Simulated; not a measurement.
# AlO (quartet): correlated methods under varied settings at distance Al1–O2 = 1.629 Å

What do other methods and options give for AlO (quartet) at this geometry, and how long do they take?

Program: an electronic-structure code, Gaussian basis. Level of theory: the settings change from run to run. These are calculated values, not measurements.

32 further runs of the same task are left out: 10 for a known fault of the program, 16 that didn't finish, 6 set aside as unsound or not needed.

### 1 What is computed

The geometry derives from a PBE0/def2-TZVP stationary point (not a proven minimum). One bond is set to the value named and the two fragments are kept rigid.

2 atoms, charge 0, spin multiplicity 4.

Atoms are counted from 1 here; the program's logs count them from 0.

Bond lengths: Al1–O2 1.629 Å.

### 2 MRCISD+Q(5,5)/STO-3G

File in.yaml:

```yaml
crystal:
  periodic: [false, false, false]
  atoms:
    - {symbol: Al, position_ang: [0.000000, 0.000000, 0.000000]}
    - {symbol: O, position_ang: [0.000000, 0.000000, 1.629000]}
basis:
  gaussian: {orbitals: STO-3G}
magnetization: {spin_polarized: false, initial_magnetization: 3}
correlation: {method: fic_mrcisd_q, electrons: valence, active_space: {window: {electrons: 5, orbitals: 5}}}
```

On the command line:

```console
> dft run in.yaml --threads 1 --pin off --events-out ev --progress --plain --max-ram 2393MiB
```

The program printed (excerpt; [...] marks lines left out):

```text
Functional definition: HF
  name "HF"
  cite "Fock, Z. Phys. 61, 126 (1930) doi:10.1007/BF01340294"
  parent pbe
[...]
164 factors; integrals over basis functions are off by at most 2.3e-5 eV
[...]
mean field -8507.80812723 eV, -312.6561818761 hartree, gradient 2.0e-6 eV, S^2 3.750000; 12 other end points of the search recorded, 0 dependent functions left out
reference -8507.80812723 eV, -312.6561818761 hartree; 12, 9 occupied and 2, 5 virtual orbitals, 164 factors
state -8508.24647973 eV, -312.6722910334 hartree
contracted CI cycle   1: correlation 0.00000000 eV, 0.0000000000 hartree, residual 3.81e0 eV
contracted CI cycle   2: correlation -0.39047437 eV, -0.0143496684 hartree, residual 1.59e0 eV
contracted CI cycle   3: correlation -0.50760754 eV, -0.0186542329 hartree, residual 6.78e-1 eV
contracted CI cycle   4: correlation -0.52467941 eV, -0.0192816127 hartree, residual 4.17e-1 eV
contracted CI cycle   5: correlation -0.54389604 eV, -0.0199878107 hartree, residual 7.86e-1 eV
contracted CI cycle   6: correlation -0.60517831 eV, -0.0222398928 hartree, residual 8.72e-1 eV
contracted CI cycle   7: correlation -0.63097234 eV, -0.0231878057 hartree, residual 3.73e-1 eV
contracted CI cycle   8: correlation -0.63465190 eV, -0.0233230272 hartree, residual 1.04e-1 eV
contracted CI cycle   9: correlation -0.63493877 eV, -0.0233335694 hartree, residual 3.12e-2 eV
[...]
contracted CI cycle  12: correlation -0.63496813 eV, -0.0233346485 hartree, residual 3.24e-3 eV
contracted CI cycle  13: correlation -0.63496877 eV, -0.0233346718 hartree, residual 2.32e-3 eV
contracted CI cycle  14: correlation -0.63496895 eV, -0.0233346784 hartree, residual 9.02e-4 eV
contracted CI cycle  15: correlation -0.63496897 eV, -0.0233346793 hartree, residual 3.20e-4 eV
contracted CI cycle  16: correlation -0.63496897 eV, -0.0233346794 hartree, residual 8.15e-5 eV
state -8508.24647973 eV, -312.6722910334 hartree; corrected -8509.08790684 eV, -312.7032129095 hartree
state -8508.09107154 eV, -312.6665798878 hartree
contracted CI cycle   1: correlation 0.00000000 eV, 0.0000000000 hartree, residual 5.70e0 eV
contracted CI cycle   2: correlation -0.81154030 eV, -0.0298235559 hartree, residual 1.23e0 eV
contracted CI cycle   3: correlation -0.88662136 eV, -0.0325827340 hartree, residual 6.44e-1 eV
contracted CI cycle   4: correlation -0.89875263 eV, -0.0330285499 hartree, residual 2.74e-1 eV
contracted CI cycle   5: correlation -0.90169361 eV, -0.0331366289 hartree, residual 9.81e-2 eV
contracted CI cycle   6: correlation -0.90196348 eV, -0.0331465464 hartree, residual 3.03e-2 eV
contracted CI cycle   7: correlation -0.90199106 eV, -0.0331475602 hartree, residual 1.03e-2 eV
contracted CI cycle   8: correlation -0.90199435 eV, -0.0331476811 hartree, residual 4.63e-3 eV
contracted CI cycle   9: correlation -0.90199487 eV, -0.0331476999 hartree, residual 1.48e-3 eV
state -8508.09107154 eV, -312.6665798878 hartree; corrected -8509.02904121 eV, -312.7010496373 hartree
state -8508.24647973 eV, -312.6722910334 hartree; corrected -8509.08790684 eV, -312.7032129095 hartree
Total energy: -8509.08790684 eV, -312.7032129095 hartree
```

Wall time 0.75 s (1 thread of Arm Neoverse V2, shared host).

From the report: 13 determinants; active occupations 1.98, 1.00, 1.00, 1.00, 0.02.

### 3 CCSDT on ROHF/6-31G

File in.yaml:

```yaml
crystal:
  periodic: [false, false, false]
  atoms:
    - {symbol: Al, position_ang: [0.000000, 0.000000, 0.000000]}
    - {symbol: O, position_ang: [0.000000, 0.000000, 1.629000]}
basis:
  gaussian: {orbitals: 6-31G, point_charges: [{charge: 1.00, position_ang: [3.427, 0.137, 0.120]}]}
magnetization: {spin_polarized: false, initial_magnetization: 3}
correlation: {method: ccsdt, electrons: outside_noble_gas}
```

Same command.

The program printed (excerpt; [...] marks lines left out):

```text
Functional definition: HF
  name "HF"
  cite "Fock, Z. Phys. 61, 126 (1930) doi:10.1007/BF01340294"
  parent pbe
[...]
390 factors; integrals over basis functions are off by at most 9.9e-8 eV
[...]
mean field -8615.67119360 eV, -316.6200764530 hartree, gradient 3.5e-6 eV, S^2 3.750000; 20 other end points of the search recorded, 0 dependent functions left out
[...]
determinant -8615.67119360 eV, -316.6200764530 hartree, with singles and doubles -8618.63953613 eV, -316.7291610290 hartree
determinant -8615.49734100 eV, -316.6136874879 hartree, with singles and doubles -8618.43793732 eV, -316.7217524096 hartree
determinant -8615.04357621 eV, -316.5970119394 hartree, with singles and doubles -8618.01505597 eV, -316.7062118066 hartree
determinant -8614.62431520 eV, -316.5816043815 hartree, with singles and doubles -8617.52832809 eV, -316.6883248869 hartree
[...]
determinant -8613.63683674 eV, -316.5453152176 hartree, with singles and doubles -8616.55100938 eV, -316.6524090868 hartree
determinant -8612.78019359 eV, -316.5138341624 hartree, with singles and doubles -8615.26470797 eV, -316.6051383819 hartree
determinant -8615.67119360 eV, -316.6200764530 hartree, with singles and doubles -8618.65506864 eV, -316.7297318384 hartree
determinant -8615.49734100 eV, -316.6136874879 hartree, with singles and doubles -8618.44127031 eV, -316.7218748945 hartree
6 core orbitals not correlated: weight in the atoms' cores, before any rotation towards them, 1.000 or more for the frozen orbitals, at most 0.000 for the correlated occupied ones
reference -8615.67119360 eV, -316.6200764530 hartree; 6, 3 occupied and 10, 13 virtual orbitals, 390 factors
second order -2.66414644 eV of doubles, -0.02118240 eV of singles
cycle   1  -2.77335333 eV  change   -8.7e-2 eV  update   7.4e-2
[...]
cycle  35  -3.11451522 eV  change    1.6e-7 eV  update   6.2e-7
Total energy: -8618.78570882 eV, -316.7345327763 hartree
```

It took 2.1 s on 1 thread of Arm Neoverse V2, shared host.

From the report: correlation -3.1145 eV; T1 0.030; largest double amplitude 0.22.

### 4 NEVPT2(9,8)/cc-pVDZ

File in.yaml:

```yaml
crystal:
  periodic: [false, false, false]
  atoms:
    - {symbol: Al, position_ang: [0.000000, 0.000000, 0.000000]}
    - {symbol: O, position_ang: [0.000000, 0.000000, 1.629000]}
basis:
  gaussian: {orbitals: cc-pVDZ}
magnetization: {spin_polarized: false, initial_magnetization: 3}
correlation: {method: sc_nevpt2, electrons: valence, active_space: {window: {electrons: 9, orbitals: 8}}}
```

The command is unchanged.

The program printed (excerpt; [...] marks lines left out):

```text
Functional definition: HF
  name "HF"
  cite "Fock, Z. Phys. 61, 126 (1930) doi:10.1007/BF01340294"
  parent pbe
[...]
309 factors; integrals over basis functions are off by at most 5.6e-4 eV
[...]
mean field -8616.85839605 eV, -316.6637053384 hartree, gradient 2.0e-6 eV, S^2 3.750000; 17 other end points of the search recorded, 0 dependent functions left out
reference -8616.85839605 eV, -316.6637053384 hartree; 12, 9 occupied and 20, 23 virtual orbitals, 309 factors
state -8618.25655669 eV, -316.7150867943 hartree
state -8618.25655669 eV, -316.7150867943 hartree; corrected -8621.20423659 eV, -316.8234120324 hartree
Total energy: -8621.20423659 eV, -316.8234120324 hartree
```

Run time: 3.5 s. Hardware: 1 thread of Arm Neoverse V2, shared host.

From the report: 384 determinants; active occupations 2.00, 1.98, 1.98, 1.00, 1.00, 1.00, 0.02, 0.02.

### 5 MP2 on ROHF/6-31G

File in.yaml:

```yaml
crystal:
  periodic: [false, false, false]
  atoms:
    - {symbol: Al, position_ang: [0.000000, 0.000000, 0.000000]}
    - {symbol: O, position_ang: [0.000000, 0.000000, 1.629000]}
basis:
  gaussian: {orbitals: 6-31G}
magnetization: {spin_polarized: false, initial_magnetization: 3}
correlation: {method: mp2, electrons: all}
```

Launched as before.

The program printed (excerpt; [...] marks lines left out):

```text
Functional definition: HF
  name "HF"
  cite "Fock, Z. Phys. 61, 126 (1930) doi:10.1007/BF01340294"
  parent pbe
[...]
214 factors; integrals over basis functions are off by at most 1.4e-4 eV
[...]
mean field -8615.32678093 eV, -316.6074195210 hartree, gradient 1.5e-6 eV, S^2 3.750000; 14 other end points of the search recorded, 0 dependent functions left out
[...]
reference -8615.32678093 eV, -316.6074195210 hartree; 12, 9 occupied and 10, 13 virtual orbitals, 214 factors
second order -2.72840811 eV of doubles, -0.01982164 eV of singles
Total energy: -8618.07501069 eV, -316.7084151016 hartree
```

It took 0.45 s on 1 thread of Arm Neoverse V2, shared host.

### 6 CCSD(T) on ROHF/6-31G*

Edit in.yaml of step 5 so:

```diff
@@ -6,4 +6,4 @@
 basis:
-  gaussian: {orbitals: 6-31G}
+  gaussian: {orbitals: "6-31G*", fitting: {mean_field: def2-universal-jkfit}}
 magnetization: {spin_polarized: false, initial_magnetization: 3}
-correlation: {method: mp2, electrons: all}
+correlation: {method: ccsd_t, electrons: outside_noble_gas}
```

The command is unchanged.

The program printed (excerpt; [...] marks lines left out):

```text
Functional definition: HF
  name "HF"
  cite "Fock, Z. Phys. 61, 126 (1930) doi:10.1007/BF01340294"
  parent pbe
[...]
205 factors; integrals over basis functions are off by at most 1.3e-2 eV
[...]
mean field -8616.45411491 eV, -316.6488482804 hartree, gradient 1.9e-6 eV, S^2 3.750000; 17 other end points of the search recorded, 0 dependent functions left out
[...]
determinant -8616.45411491 eV, -316.6488482804 hartree, with singles and doubles -8621.20696450 eV, -316.8235122813 hartree
determinant -8616.17201842 eV, -316.6384814257 hartree, with singles and doubles -8620.89276479 eV, -316.8119656552 hartree
determinant -8614.88486190 eV, -316.5911792961 hartree, with singles and doubles -8619.61260724 eV, -316.7649207329 hartree
determinant -8613.36961416 eV, -316.5354949687 hartree, with singles and doubles -8618.39733893 eV, -316.7202604463 hartree
determinant -8612.59581331 eV, -316.5070583121 hartree, with singles and doubles -8617.16120955 eV, -316.6748335292 hartree
determinant -8616.45411491 eV, -316.6488482804 hartree, with singles and doubles -8621.21540589 eV, -316.8238224967 hartree
determinant -8616.17201842 eV, -316.6384814257 hartree, with singles and doubles -8620.89655327 eV, -316.8121048791 hartree
6 core orbitals not correlated: weight in the atoms' cores, before any rotation towards them, 1.000 or more for the frozen orbitals, at most 0.000 for the correlated occupied ones
reference -8616.45411491 eV, -316.6488482804 hartree; 6, 3 occupied and 22, 25 virtual orbitals, 205 factors
second order -4.25081235 eV of doubles, -0.07760802 eV of singles
cycle   1  -4.76129033 eV  change    6.6e-7 eV  update   2.4e-6
perturbative correction -0.10546303 eV, -0.0038756950 hartree
Total energy: -8621.32086826 eV, -316.8276981675 hartree
```

Run time: 1.5 s. Hardware: 1 thread of Arm Neoverse V2, shared host.

From the report: correlation -4.8668 eV; T1 0.025; largest double amplitude 0.07.

### 7 NEVPT4(SD)(11,7)/STO-3G

File in.yaml:

```yaml
crystal:
  periodic: [false, false, false]
  atoms:
    - {symbol: Al, position_ang: [0.000000, 0.000000, 0.000000]}
    - {symbol: O, position_ang: [0.000000, 0.000000, 1.629000]}
basis:
  gaussian: {orbitals: STO-3G, fitting: {mean_field: def2-universal-jkfit}}
magnetization: {spin_polarized: false, initial_magnetization: 3}
correlation: {method: fic_nevpt4_sd, electrons: all, active_space: {window: {electrons: 11, orbitals: 7}}}
```

The command is unchanged.

The program printed (excerpt; [...] marks lines left out):

```text
Functional definition: HF
  name "HF"
  cite "Fock, Z. Phys. 61, 126 (1930) doi:10.1007/BF01340294"
  parent pbe
[...]
205 factors; integrals over basis functions are off by at most 7.0e-3 eV
[...]
mean field -8507.81624083 eV, -312.6564800454 hartree, gradient 8.1e-7 eV, S^2 3.750000; 12 other end points of the search recorded, 0 dependent functions left out
reference -8507.81624083 eV, -312.6564800454 hartree; 12, 9 occupied and 2, 5 virtual orbitals, 205 factors
state -8507.82623575 eV, -312.6568473521 hartree
state -8507.82623575 eV, -312.6568473521 hartree; corrected -8508.78273683 eV, -312.6919981184 hartree
WARN: 2 active orbitals are nearly empty or full. The corrections depend on them more than the energy does, and are more stable in an active space without them
Total energy: -8508.78273683 eV, -312.6919981184 hartree
```

Wall time 1 s (1 thread of Arm Neoverse V2, shared host).

From the report: 16 determinants; active occupations 2.00, 2.00, 2.00, 2.00, 1.00, 1.00, 1.00. The report marks this result as in doubt.

### 8 NEVPT2(3,7)/6-31G*

File in.yaml:

```yaml
crystal:
  periodic: [false, false, false]
  atoms:
    - {symbol: Al, position_ang: [0.000000, 0.000000, 0.000000]}
    - {symbol: O, position_ang: [0.000000, 0.000000, 1.629000]}
basis:
  gaussian: {orbitals: "6-31G*"}
magnetization: {spin_polarized: false, initial_magnetization: 3}
correlation: {method: sc_nevpt2, electrons: outside_noble_gas, active_space: {window: {electrons: 3, orbitals: 7}}}
```

The command is unchanged.

The program printed (excerpt; [...] marks lines left out):

```text
Functional definition: HF
  name "HF"
  cite "Fock, Z. Phys. 61, 126 (1930) doi:10.1007/BF01340294"
  parent pbe
[...]
290 factors; integrals over basis functions are off by at most 8.0e-4 eV
[...]
mean field -8616.45541944 eV, -316.6488962212 hartree, gradient 3.0e-6 eV, S^2 3.750000; 14 other end points of the search recorded, 0 dependent functions left out
reference -8616.45541944 eV, -316.6488962212 hartree; 12, 9 occupied and 22, 25 virtual orbitals, 290 factors
state -8616.51605840 eV, -316.6511246620 hartree
state -8616.51605840 eV, -316.6511246620 hartree; corrected -8620.85578377 eV, -316.8106066275 hartree
Total energy: -8620.85578377 eV, -316.8106066275 hartree
```

Wall time 2.2 s (1 thread of Arm Neoverse V2, shared host).

From the report: 19 determinants; active occupations 1.00, 1.00, 1.00, 0.00, 0.00, 0.00, 0.00.

### 9 CCSD/pcseg-2

File in.yaml:

```yaml
crystal:
  periodic: [false, false, false]
  atoms:
    - {symbol: Al, position_ang: [0.000000, 0.000000, 0.000000]}
    - {symbol: O, position_ang: [0.000000, 0.000000, 1.629000]}
basis:
  gaussian: {orbitals: pcseg-2}
magnetization: {spin_polarized: true, initial_magnetization: 3}
hamiltonian: {xc: {name: PBE0}}
correlation: {method: ccsd, electrons: outside_noble_gas}
```

Launched as before.

The program printed (excerpt; [...] marks lines left out):

```text
Functional definition: PBE0
  name "PBE0"
  cite "Adamo & Barone, J. Chem. Phys. 110, 6158 (1999) doi:10.1063/1.478522"
  cite "Perdew, Burke & Ernzerhof, Phys. Rev. Lett. 77, 3865 (1996) doi:10.1103/PhysRevLett.77.3865"
  parent pbe
[...]
409 factors; integrals over basis functions are off by at most 1.7e-3 eV
[...]
mean field -8634.80296435 eV, -317.3231560604 hartree, gradient 2.5e-6 eV, S^2 3.753207; 4 other end points of the search recorded, 0 dependent functions left out
6 core orbitals not correlated: weight in the atoms' cores, before any rotation towards them, 1.000 or more for the frozen orbitals, at most 0.000 for the correlated occupied ones
reference -8617.65503010 eV, -316.6929810998 hartree; 6, 3 occupied and 52, 55 virtual orbitals, 409 factors
second order -5.87003389 eV of doubles, -0.18875220 eV of singles
cycle   1  -6.05506977 eV  change   -2.1e-3 eV  update   6.3e-2
[...]
cycle  13  -6.24202639 eV  change   -7.1e-6 eV  update   9.7e-6
Total energy: -8623.89705649 eV, -316.9223713387 hartree
```

Run time: 2.7 s. Hardware: 1 thread of Arm Neoverse V2, shared host.

From the report: ⟨S²⟩ of the determinant 3.753 (pure quartet: 3.75); correlation -6.2420 eV; T1 0.015; largest double amplitude 0.04. The orbitals are Kohn-Sham ones, so correlation energy and T1 don't compare with those on Hartree-Fock orbitals.

### 10 CCSDT(Q)/B/STO-3G

File in.yaml:

```yaml
crystal:
  periodic: [false, false, false]
  atoms:
    - {symbol: Al, position_ang: [0.000000, 0.000000, 0.000000]}
    - {symbol: O, position_ang: [0.000000, 0.000000, 1.629000]}
basis:
  gaussian: {orbitals: STO-3G}
magnetization: {spin_polarized: true, initial_magnetization: 3}
hamiltonian: {xc: {name: B3LYP}}
correlation: {method: ccsdt_q_b, electrons: outside_noble_gas}
scf: {lower_state_search: full}
```

The command is unchanged.

The program printed (excerpt; [...] marks lines left out):

```text
Functional definition: B3LYP
  name "B3LYP"
  cite "Stephens, Devlin, Chabalowski & Frisch, J. Phys. Chem. 98, 11623 (1994) doi:10.1021/j100096a001"
  cite "Becke, Phys. Rev. A 38, 3098 (1988) doi:10.1103/PhysRevA.38.3098"
  cite "Lee, Yang & Parr, Phys. Rev. B 37, 785 (1988) doi:10.1103/PhysRevB.37.785"
  cite "Vosko, Wilk & Nusair, Can. J. Phys. 58, 1200 (1980) doi:10.1139/p80-159"
[...]
223 factors; integrals over basis functions are off by at most 4.3e-8 eV
[...]
mean field -8528.06791669 eV, -313.4007154063 hartree, gradient 1.1e-6 eV, S^2 3.751756; 9 other end points of the search recorded, 0 dependent functions left out
6 core orbitals not correlated: weight in the atoms' cores, before any rotation towards them, 1.000 or more for the frozen orbitals, at most 0.000 for the correlated occupied ones
reference -8507.50134048 eV, -312.6449076710 hartree; 6, 3 occupied and 2, 5 virtual orbitals, 223 factors
second order -0.82794348 eV of doubles, -0.23043267 eV of singles
cycle   1  -0.96037932 eV  change    7.6e-2 eV  update   7.5e-2
[...]
cycle  34  -1.47276988 eV  change   -1.4e-7 eV  update   4.3e-7
perturbative correction -0.02067633 eV, -0.0007598409 hartree
WARN: these amplitudes may be one of several solutions (largest doubles amplitude 0.89, level shift 0.00 eV)
Total energy: -8508.99478669 eV, -312.6997908069 hartree
```

Run time: 3.1 s. Hardware: 1 thread of Arm Neoverse V2, shared host.

From the report: ⟨S²⟩ of the determinant 3.752 (pure quartet: 3.75); correlation -1.4934 eV; T1 0.020; largest double amplitude 0.89. The orbitals are Kohn-Sham ones, so correlation energy and T1 don't compare with those on Hartree-Fock orbitals. The report flags that the cluster equations may have other roots.

### 11 The runs in one table

 † marks a result that the program doubts.

```tsv
level	correlated	functions	energy (eV)	time
MRCISD+Q(5,5)/STO-3G	valence	14	-8509.0879	0.75 s
CCSDT on ROHF/6-31G (beside a point charge)	outside noble gas	22	-8618.7857	2.1 s
NEVPT2(9,8)/cc-pVDZ	valence	32	-8621.2042	3.5 s
MP2 on ROHF/6-31G	all	22	-8618.0750	0.45 s
CCSD(T) on ROHF/6-31G*	outside noble gas	34	-8621.3209	1.5 s
NEVPT4(SD)(11,7)/STO-3G †	all	14	-8508.7827	1 s
NEVPT2(3,7)/6-31G*	outside noble gas	34	-8620.8558	2.2 s
CCSD/pcseg-2 (on PBE0 orbitals)	outside noble gas	64	-8623.8971	2.7 s
CCSDT(Q)/B/STO-3G (on B3LYP orbitals) †	outside noble gas	14	-8508.9948	3.1 s
```

### 12 Summary of results

| quantity | value |
| --- | --- |
| runs | 9 |
| quickest | MP2 on ROHF/6-31G, 0.45 s |
| slowest | NEVPT2(9,8)/cc-pVDZ, 3.5 s |

In words: Total energies in different bases, with other cores or another treatment of relativity can't be set against each other. NEVPT2(9,8)/cc-pVDZ took 8 times as long as MP2 on ROHF/6-31G; the jobs differ in more than the method.
